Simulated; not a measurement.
# AlNH (quartet): correlated methods under varied settings at distance N2–H3 = 1.256 Å

What do other methods and options give for AlNH (quartet) at this geometry, and how long do they take?

Program: an electronic-structure code, Gaussian basis. Level of theory: the settings change from run to run. These are calculated values, not measurements.

20 further runs of the same task are left out: 6 for a known fault of the program, 12 that didn't finish, 2 set aside as unsound or not needed.

## 1. What is computed

The geometry derives from a PBE0/def2-TZVP stationary point (not a proven minimum). One bond is set to the value named and the two fragments are kept rigid.

3 atoms, charge 0, spin multiplicity 4.

Atoms are counted from 1 here; the program's logs count them from 0.

Bond lengths: Al1–N2 1.909 Å, N2–H3 1.256 Å. Angles: Al1–N2–H3 108.4°.

## 2. CASCI(7,8)/6-31G

File in.yaml:

```yaml
crystal:
  periodic: [false, false, false]
  atoms:
    - {symbol: Al, position_ang: [0.000000, -0.026861, 0.692078]}
    - {symbol: N, position_ang: [0.000000, 0.125900, -1.210771]}
    - {symbol: H, position_ang: [0.000000, -1.030521, -1.700899]}
basis:
  gaussian: {orbitals: 6-31G}
magnetization: {spin_polarized: false, initial_magnetization: 3}
correlation: {active_space: {window: {electrons: 7, orbitals: 8}, fixed_orbitals: true}}
accuracy: high
```

On the command line:

```console
> dft run in.yaml --threads 1 --pin off --events-out ev --progress --plain --max-ram 2393MiB
```

Log:

```text
Functional definition: HF
  name "HF"
  cite "Fock, Z. Phys. 61, 126 (1930) doi:10.1007/BF01340294"
  parent pbe
  exchange = exact_x
  correlation = 0
543 factors; integrals over basis functions are off by at most 3.9e-9 eV
mean field evaluation 1: about -8074.0317 eV, gradient 9.6e0 eV
mean field evaluation 2: about -8074.0858 eV, gradient 9.7e0 eV
mean field evaluation 4: about -8074.7614 eV, gradient 3.5e0 eV
mean field evaluation 8: about -8074.9160 eV, gradient 5.3e-1 eV
mean field evaluation 16: about -8074.9284 eV, gradient 2.5e-6 eV
mean field evaluation 32: about -8074.9285 eV, gradient 1.6e-3 eV
mean field evaluation 64: about -8074.8908 eV, gradient 3.0e-6 eV
mean field evaluation 96: about -8074.9279 eV, gradient 5.4e-2 eV
mean field evaluation 128: about -8074.9283 eV, gradient 2.5e-2 eV
mean field evaluation 160: about -8074.9283 eV, gradient 5.2e-2 eV
mean field evaluation 192: about -8074.6896 eV, gradient 3.4e0 eV
mean field -8074.92845143 eV, -296.7481472069 hartree, gradient 1.9e-8 eV, S^2 3.750000; 16 other end points of the search recorded, 0 dependent functions left out
reference -8074.92845143 eV, -296.7481472069 hartree; 12, 9 occupied and 12, 15 virtual orbitals, 543 factors
state -8075.23145115 eV, -296.7592822413 hartree
Total energy: -8075.23145115 eV, -296.7592822413 hartree
```

It took 0.75 s on 1 thread of Arm Neoverse V2, shared host.

From the report: 1,568 determinants; active occupations 1.99, 1.98, 1.00, 1.00, 1.00, 0.01, 0.01, 0.00.

## 3. MP2 on UHF/STO-3G

File in.yaml:

```yaml
crystal:
  periodic: [false, false, false]
  atoms:
    - {symbol: Al, position_ang: [0.000000, -0.026861, 0.692078]}
    - {symbol: N, position_ang: [0.000000, 0.125900, -1.210771]}
    - {symbol: H, position_ang: [0.000000, -1.030521, -1.700899]}
basis:
  gaussian: {orbitals: STO-3G}
magnetization: {spin_polarized: true, initial_magnetization: 3}
correlation: {method: mp2, electrons: outside_noble_gas}
accuracy: high
```

The command is unchanged.

Log (excerpt; [...] marks lines left out):

```text
Functional definition: HF
  name "HF"
  cite "Fock, Z. Phys. 61, 126 (1930) doi:10.1007/BF01340294"
  parent pbe
[...]
244 factors; integrals over basis functions are off by at most 1.4e-8 eV
[...]
mean field -7975.94880056 eV, -293.1107121283 hartree, gradient 3.2e-8 eV, S^2 3.788114; 11 other end points of the search recorded, 0 dependent functions left out
6 core orbitals not correlated: weight in the atoms' cores, before any rotation towards them, 1.000 or more for the frozen orbitals, at most 0.000 for the correlated occupied ones
reference -7975.94880056 eV, -293.1107121283 hartree; 6, 3 occupied and 3, 6 virtual orbitals, 244 factors
second order -1.23289573 eV of doubles, -0.00000000 eV of singles
Total energy: -7977.18169629 eV, -293.1560202107 hartree
```

It took 0.21 s on 1 thread of Arm Neoverse V2, shared host.

From the report: ⟨S²⟩ of the determinant 3.788 (pure quartet: 3.75).

## 4. MP2 on ROHF/cc-pVDZ

in.yaml, as its differences from that of step 3:

```diff
@@ -7,4 +7,4 @@
 basis:
-  gaussian: {orbitals: STO-3G}
-magnetization: {spin_polarized: true, initial_magnetization: 3}
+  gaussian: {orbitals: cc-pVDZ}
+magnetization: {spin_polarized: false, initial_magnetization: 3}
 correlation: {method: mp2, electrons: outside_noble_gas}
```

The command is unchanged.

Log (excerpt; [...] marks lines left out):

```text
Functional definition: HF
  name "HF"
  cite "Fock, Z. Phys. 61, 126 (1930) doi:10.1007/BF01340294"
  parent pbe
[...]
764 factors; integrals over basis functions are off by at most 3.4e-9 eV
[...]
mean field -8076.33793187 eV, -296.7999446577 hartree, gradient 6.4e-8 eV, S^2 3.750000; 12 other end points of the search recorded, 0 dependent functions left out
[...]
6 core orbitals not correlated: weight in the atoms' cores, before any rotation towards them, 1.000 or more for the frozen orbitals, at most 0.000 for the correlated occupied ones
reference -8076.33793187 eV, -296.7999446577 hartree; 6, 3 occupied and 25, 28 virtual orbitals, 764 factors
second order -4.61876656 eV of doubles, -0.08977926 eV of singles
Total energy: -8081.04647769 eV, -296.9729805252 hartree
```

Run time: 1.8 s. Hardware: 1 thread of Arm Neoverse V2, shared host.

## 5. CCSD on ROHF/6-31G

in.yaml, as its differences from that of step 4:

```diff
@@ -7,5 +7,7 @@
 basis:
-  gaussian: {orbitals: cc-pVDZ}
+  gaussian: {orbitals: 6-31G, point_charges: [{charge: -1.00, position_ang: [3.115, 0.720, 0.649]}]}
 magnetization: {spin_polarized: false, initial_magnetization: 3}
-correlation: {method: mp2, electrons: outside_noble_gas}
+correlation: {method: ccsd, electrons: all, diis_vectors: 1}
 accuracy: high
+scf: {omitted_lower_state_checks: [cluster_reference]}
+output: {forces: true}
```

The command is unchanged.

Log (excerpt; [...] marks lines left out):

```text
Functional definition: HF
  name "HF"
  cite "Fock, Z. Phys. 61, 126 (1930) doi:10.1007/BF01340294"
  parent pbe
[...]
543 factors; integrals over basis functions are off by at most 3.9e-9 eV
[...]
mean field -8075.69161332 eV, -296.7761928891 hartree, gradient 1.8e-8 eV, S^2 3.750000; 8 other end points of the search recorded, 0 dependent functions left out
reference -8075.69161332 eV, -296.7761928891 hartree; 12, 9 occupied and 12, 15 virtual orbitals, 543 factors
second order -2.98904781 eV of doubles, -0.04193070 eV of singles
cycle   1  -3.25104901 eV  change   -2.2e-1 eV  update   7.5e-2
[...]
cycle  80  -3.55526113 eV  change  -2.8e-10 eV  update   1.2e-9
[...]
Total energy: -8079.24687445 eV, -296.9068463259 hartree
Atom 0 at     0.000000    -0.026861     0.692078 Å, force     0.873557     0.152012     1.695525 eV/Å
Atom 1 at     0.000000     0.125900    -1.210771 Å, force    -0.325601    -3.352863    -3.190008 eV/Å
Atom 2 at     0.000000    -1.030521    -1.700899 Å, force     0.149002     3.431931     1.400411 eV/Å
Dipole moment:     0.288113    -0.166223     0.271718 e Å
Checks for a lower state left out: cluster_reference
```

It took 3.7 s on 1 thread of Arm Neoverse V2, shared host.

From the report: correlation -3.5553 eV; T1 0.029; largest double amplitude 0.05.

## 6. MRCISD+Q(5,4)/6-31G

File in.yaml:

```yaml
crystal:
  periodic: [false, false, false]
  atoms:
    - {symbol: Al, position_ang: [0.000000, -0.026861, 0.692078]}
    - {symbol: N, position_ang: [0.000000, 0.125900, -1.210771]}
    - {symbol: H, position_ang: [0.000000, -1.030521, -1.700899]}
basis:
  gaussian: {orbitals: 6-31G}
magnetization: {spin_polarized: false, initial_magnetization: 3}
correlation: {method: fic_mrcisd_q, electrons: all, active_space: {window: {electrons: 5, orbitals: 4}}}
```

Launched as before.

Log (excerpt; [...] marks lines left out):

```text
Functional definition: HF
  name "HF"
  cite "Fock, Z. Phys. 61, 126 (1930) doi:10.1007/BF01340294"
  parent pbe
[...]
302 factors; integrals over basis functions are off by at most 2.5e-4 eV
[...]
mean field -8074.92830771 eV, -296.7481419252 hartree, gradient 2.1e-6 eV, S^2 3.750000; 16 other end points of the search recorded, 0 dependent functions left out
reference -8074.92827564 eV, -296.7481407468 hartree; 12, 9 occupied and 12, 15 virtual orbitals, 302 factors
state -8074.92830771 eV, -296.7481419252 hartree
contracted CI cycle   1: correlation 0.00000000 eV, 0.0000000000 hartree, residual 1.53e1 eV
contracted CI cycle   2: correlation -3.14808698 eV, -0.1156900625 hartree, residual 2.85e0 eV
contracted CI cycle   3: correlation -3.34233756 eV, -0.1228286396 hartree, residual 9.07e-1 eV
contracted CI cycle   4: correlation -3.36024805 eV, -0.1234868381 hartree, residual 2.71e-1 eV
contracted CI cycle   5: correlation -3.36221275 eV, -0.1235590396 hartree, residual 1.04e-1 eV
contracted CI cycle   6: correlation -3.36249487 eV, -0.1235694071 hartree, residual 3.78e-2 eV
contracted CI cycle   7: correlation -3.36253028 eV, -0.1235707088 hartree, residual 1.28e-2 eV
contracted CI cycle   8: correlation -3.36253429 eV, -0.1235708561 hartree, residual 4.59e-3 eV
contracted CI cycle   9: correlation -3.36253480 eV, -0.1235708748 hartree, residual 1.61e-3 eV
state -8074.92830771 eV, -296.7481419252 hartree; corrected -8078.54584170 eV, -296.8810838473 hartree
WARN: 1 active orbitals are nearly empty or full. The corrections depend on them more than the energy does, and are more stable in an active space without them
Total energy: -8078.54584170 eV, -296.8810838473 hartree
```

Wall time 1.3 s (1 thread of Arm Neoverse V2, shared host).

From the report: 4 determinants; active occupations 2.00, 1.00, 1.00, 1.00. The report marks this result as in doubt.

## 7. CCSD(T) on ROHF/6-31G

in.yaml, as its differences from that of step 6:

```diff
@@ -9,2 +9,3 @@
 magnetization: {spin_polarized: false, initial_magnetization: 3}
-correlation: {method: fic_mrcisd_q, electrons: all, active_space: {window: {electrons: 5, orbitals: 4}}}
+correlation: {method: ccsd_t, electrons: outside_noble_gas}
+accuracy: high
```

Launched as before.

Log (excerpt; [...] marks lines left out):

```text
Functional definition: HF
  name "HF"
  cite "Fock, Z. Phys. 61, 126 (1930) doi:10.1007/BF01340294"
  parent pbe
[...]
543 factors; integrals over basis functions are off by at most 3.9e-9 eV
[...]
mean field -8074.92845143 eV, -296.7481472069 hartree, gradient 1.9e-8 eV, S^2 3.750000; 19 other end points of the search recorded, 0 dependent functions left out
[...]
determinant -8074.92845143 eV, -296.7481472069 hartree, with singles and doubles -8078.44023023 eV, -296.8772026976 hartree
determinant -8074.92841929 eV, -296.7481460257 hartree, with singles and doubles -8078.44128738 eV, -296.8772415471 hartree
determinant -8074.89075686 eV, -296.7467619569 hartree, with singles and doubles -8078.37158437 eV, -296.8746800089 hartree
determinant -8073.97048898 eV, -296.7129427362 hartree, with singles and doubles -8077.39042604 eV, -296.8386231050 hartree
[...]
determinant -8074.92845143 eV, -296.7481472069 hartree, with singles and doubles -8078.44502786 eV, -296.8773790072 hartree
determinant -8074.92841929 eV, -296.7481460257 hartree, with singles and doubles -8078.44520194 eV, -296.8773854046 hartree
determinant -8074.89075686 eV, -296.7467619569 hartree, with singles and doubles -8078.37663895 eV, -296.8748657612 hartree
6 core orbitals not correlated: weight in the atoms' cores, before any rotation towards them, 1.000 or more for the frozen orbitals, at most 0.000 for the correlated occupied ones
reference -8074.92841929 eV, -296.7481460257 hartree; 6, 3 occupied and 12, 15 virtual orbitals, 543 factors
second order -2.92696012 eV of doubles, -0.04532706 eV of singles
cycle   1  -3.51678376 eV  change   -1.1e-6 eV  update   4.5e-6
[...]
cycle  16  -3.51678221 eV  change   7.7e-10 eV  update  9.6e-10
perturbative correction -0.09816114 eV, -0.0036073552 hartree
Total energy: -8078.54336264 eV, -296.8809927435 hartree
```

It took 2.3 s on 1 thread of Arm Neoverse V2, shared host.

From the report: correlation -3.6149 eV; T1 0.048; largest double amplitude 0.06.

## 8. HF/6-31G

in.yaml, as its differences from that of step 7:

```diff
@@ -8,4 +8,5 @@
   gaussian: {orbitals: 6-31G}
-magnetization: {spin_polarized: false, initial_magnetization: 3}
-correlation: {method: ccsd_t, electrons: outside_noble_gas}
-accuracy: high
+magnetization: {spin_polarized: true, initial_magnetization: 3}
+hamiltonian: {xc: hf}
+scf: {lower_state_search: light}
+output: {orbitals: {seedname: orbitals}}
```

Launched as before.

Log (excerpt; [...] marks lines left out):

```text
Functional definition: HF
  name "HF"
  cite "Fock, Z. Phys. 61, 126 (1930) doi:10.1007/BF01340294"
  parent pbe
[...]
302 factors; integrals over basis functions are off by at most 2.5e-4 eV
[...]
mean field -8075.08799301 eV, -296.7540102519 hartree, gradient 5.5e-6 eV, S^2 3.804523; 11 other end points of the search recorded, 0 dependent functions left out
reference -8075.08799301 eV, -296.7540102519 hartree; 12, 9 occupied and 12, 15 virtual orbitals, 302 factors
Total energy: -8075.08799301 eV, -296.7540102519 hartree
```

It took 0.45 s on 1 thread of Arm Neoverse V2, shared host.

From the report: ⟨S²⟩ of the determinant 3.805 (pure quartet: 3.75).

## 9. CCSD(T)/6-31G

File in.yaml:

```yaml
crystal:
  periodic: [false, false, false]
  atoms:
    - {symbol: Al, position_ang: [0.000000, -0.026861, 0.692078]}
    - {symbol: N, position_ang: [0.000000, 0.125900, -1.210771]}
    - {symbol: H, position_ang: [0.000000, -1.030521, -1.700899]}
basis:
  gaussian: {orbitals: 6-31G}
magnetization: {spin_polarized: false, initial_magnetization: 3}
hamiltonian: {xc: {name: B3LYP}}
correlation: {method: ccsd_t, electrons: valence}
```

Same command.

Log (excerpt; [...] marks lines left out):

```text
Functional definition: B3LYP
  name "B3LYP"
  cite "Stephens, Devlin, Chabalowski & Frisch, J. Phys. Chem. 98, 11623 (1994) doi:10.1021/j100096a001"
  cite "Becke, Phys. Rev. A 38, 3098 (1988) doi:10.1103/PhysRevA.38.3098"
  cite "Lee, Yang & Parr, Phys. Rev. B 37, 785 (1988) doi:10.1103/PhysRevB.37.785"
  cite "Vosko, Wilk & Nusair, Can. J. Phys. 58, 1200 (1980) doi:10.1139/p80-159"
[...]
302 factors; integrals over basis functions are off by at most 2.5e-4 eV
[...]
mean field -8097.23684946 eV, -297.5679657135 hartree, gradient 2.3e-6 eV, S^2 3.750000; 9 other end points of the search recorded, 0 dependent functions left out
[...]
6 core orbitals not correlated: weight in the atoms' cores, before any rotation towards them, 1.000 or more for the frozen orbitals, at most 0.000 for the correlated occupied ones
reference -8074.53643864 eV, -296.7337410025 hartree; 6, 3 occupied and 12, 15 virtual orbitals, 302 factors
second order -3.25469391 eV of doubles, -0.28810961 eV of singles
cycle   1  -3.58206978 eV  change   -4.1e-2 eV  update   7.3e-2
[...]
cycle  14  -3.84436739 eV  change    6.8e-6 eV  update   6.0e-6
perturbative correction -0.10459783 eV, -0.0038438994 hartree
Total energy: -8078.48540386 eV, -296.8788627979 hartree
```

It took 3.4 s on 1 thread of Arm Neoverse V2, shared host.

From the report: correlation -3.9490 eV; T1 0.030; largest double amplitude 0.06. The orbitals are Kohn-Sham ones, so correlation energy and T1 don't compare with those on Hartree-Fock orbitals.

## 10. CCSDT(Q) on UHF/6-31G

File in.yaml:

```yaml
crystal:
  periodic: [false, false, false]
  atoms:
    - {symbol: Al, position_ang: [0.000000, -0.026861, 0.692078]}
    - {symbol: N, position_ang: [0.000000, 0.125900, -1.210771]}
    - {symbol: H, position_ang: [0.000000, -1.030521, -1.700899]}
basis:
  gaussian: {orbitals: 6-31G}
magnetization: {spin_polarized: true, initial_magnetization: 3}
correlation: {method: ccsdt_q, electrons: outside_noble_gas}
accuracy: high
output: {forces: true}
```

Same command.

Log (excerpt; [...] marks lines left out):

```text
Functional definition: HF
  name "HF"
  cite "Fock, Z. Phys. 61, 126 (1930) doi:10.1007/BF01340294"
  parent pbe
[...]
543 factors; integrals over basis functions are off by at most 3.9e-9 eV
[...]
mean field -8075.08812776 eV, -296.7540152038 hartree, gradient 1.8e-8 eV, S^2 3.804521; 21 other end points of the search recorded, 0 dependent functions left out
determinant -8075.08812776 eV, -296.7540152038 hartree, with singles and doubles -8078.44775693 eV, -296.8774792987 hartree
determinant -8075.08706901 eV, -296.7539762954 hartree, with singles and doubles -8078.45644884 eV, -296.8777987205 hartree
determinant -8075.07250234 eV, -296.7534409804 hartree, with singles and doubles -8078.38545564 eV, -296.8751897686 hartree
determinant -8074.00872400 eV, -296.7143478473 hartree, with singles and doubles -8077.39213858 eV, -296.8386860399 hartree
[...]
6 core orbitals not correlated: weight in the atoms' cores, before any rotation towards them, 1.000 or more for the frozen orbitals, at most 0.000 for the correlated occupied ones
reference -8075.08706901 eV, -296.7539762954 hartree; 6, 3 occupied and 12, 15 virtual orbitals, 543 factors
second order -2.79805926 eV of doubles, -0.00000000 eV of singles
cycle   1  -3.05417834 eV  change   -2.6e-1 eV  update   7.8e-2
[...]
cycle  42  -3.47427855 eV  change   3.3e-10 eV  update  4.6e-10
perturbative correction -0.01288559 eV, -0.0004735366 hartree
[...]
Total energy: -8078.57423314 eV, -296.8821272137 hartree
Atom 0 at     0.000000    -0.026861     0.692078 Å, force    -0.000000    -0.082381     1.902482 eV/Å
Atom 1 at     0.000000     0.125900    -1.210771 Å, force     0.000000    -3.316496    -3.227274 eV/Å
Atom 2 at     0.000000    -1.030521    -1.700899 Å, force    -0.000000     3.398877     1.324793 eV/Å
Dipole moment:     0.000000    -0.245834     0.118628 e Å
```

It took 15 s on 1 thread of Arm Neoverse V2, shared host.

From the report: ⟨S²⟩ of the determinant 3.802 (pure quartet: 3.75); correlation -3.4872 eV; T1 0.031; largest double amplitude 0.06.

## 11. All runs side by side

Where basis and cores are those of an earlier FCI/6-31G run (-8078.5729 eV), and the state is the same kind, the miss against it is given. † marks a result that the program doubts.

| level | correlated | functions | energy (eV) | from FCI (meV) | time |
| --- | --- | --- | --- | --- | --- |
| CASCI(7,8)/6-31G |  | 24 | -8075.2315 | 3341.5 | 0.75 s |
| MP2 on UHF/STO-3G | outside noble gas | 15 | -7977.1817 |  | 0.21 s |
| MP2 on ROHF/cc-pVDZ | outside noble gas | 37 | -8081.0465 |  | 1.8 s |
| CCSD on ROHF/6-31G (beside a point charge) | all | 24 | -8079.2469 |  | 3.7 s |
| MRCISD+Q(5,4)/6-31G † | all | 24 | -8078.5458 |  | 1.3 s |
| CCSD(T) on ROHF/6-31G | outside noble gas | 24 | -8078.5434 | 29.6 | 2.3 s |
| HF/6-31G |  | 24 | -8075.0880 | 3484.9 | 0.45 s |
| CCSD(T)/6-31G (on B3LYP orbitals) | valence | 24 | -8078.4854 | 87.5 | 3.4 s |
| CCSDT(Q) on UHF/6-31G | outside noble gas | 24 | -8078.5742 | -1.3 | 15 s |

## 12. Summary of results

```
quantity                        value
    runs                            9
quickest    MP2 on UHF/STO-3G, 0.21 s
 slowest  CCSDT(Q) on UHF/6-31G, 15 s
```

Total energies in different bases, with other cores or another treatment of relativity can't be set against each other. CCSDT(Q) on UHF/6-31G took 69 times as long as MP2 on UHF/STO-3G; the jobs differ in more than the method. Among the correlated runs with a miss given, it spans -1 to +88 meV. Hartree-Fock, CASSCF and CASCI lack dynamic correlation by design. Cores frozen from Kohn-Sham orbitals shift the total energy.
